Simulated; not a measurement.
Q: W (bcc (W type), Im-3m) is relaxed with the unnamed program at the PBE level (PAW). What lattice parameters of the conventional cell result?

A: a = 3.184 Å.

Measured, for comparison: a (Å) 3.160 [static lattice; 0 K; as given in Daniel Mejia-Rodriguez, S. B. Trickey, Physical review. B. (2018), arXiv:1807.09216] against 3.184. The calculation is for a static lattice.

Symmetry was held in the PBE relaxation. The run is not spin-polarised. Spin–orbit coupling is left out wherever it is not named.

Potentials: the earlier of the program's two PAW sets.
